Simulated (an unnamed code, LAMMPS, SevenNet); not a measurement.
How well does each level of theory give the bulk modulus B0 of rock-salt BaO?

Reference value: 74.1 GPa (measured, 300 K, not corrected to a static lattice; as tabulated in Santana et al. (2016), arXiv:1608.06321).

```csv
level (code),value (GPa),cell (Å³/atom),difference (%)
"ionic model bush1994 (shell model, LAMMPS)",106,20.74,+43
"ionic model lewis1985b (shell model, LAMMPS)",78.6,20.94,+6.1
"ionic model lewis1985c (shell model, LAMMPS)",77.4,21.11,+4.5
SevenNet-l3i5 (SevenNet),68.9,22.09,-7.0
LDA (unnamed code),85.9,20.06,+15.9
PBE (unnamed code),69.1,21.65,-6.7
PBE+SOC (unnamed code),69.1,21.64,-6.7
PBEsol (unnamed code),77.8,20.68,+5.0
PBEsol+SOC (unnamed code),77.8,20.68,+5.0
HSE06 (unnamed code),75.4,21.16,+1.8
PBE0 (unnamed code),75.9,21.15,+2.4
```

Leaving aside ionic model bush1994, ionic model lewis1985b, ionic model lewis1985c, which can be fitted to such values or carry a doubt: The reference is not for a static lattice or low temperature, so close values are not ranked against it.

The measured value isn't corrected to a static lattice, so vibrations enter the comparison. A static lattice is as a rule stiffer than a warm one, by over a tenth in soft solids.  Each level is taken at its own relaxed cell. Cutoffs and k meshes differ between the levels. The unnamed code's density-functional and Hartree–Fock values are scalar-relativistic unless marked +SOC, with PAW data made under PBE.

Empirical potentials (ionic model bush1994, ionic model lewis1985b, ionic model lewis1985c) are fitted to chosen data, which need not cover the solid at hand: agreement can be built in, and what lay outside the fit can be far off. Machine-learned potentials (SevenNet-l3i5) are trained on DFT data, which may include these solids.

Differences are worked out from the printed values.

The unnamed code is a first-principles code.
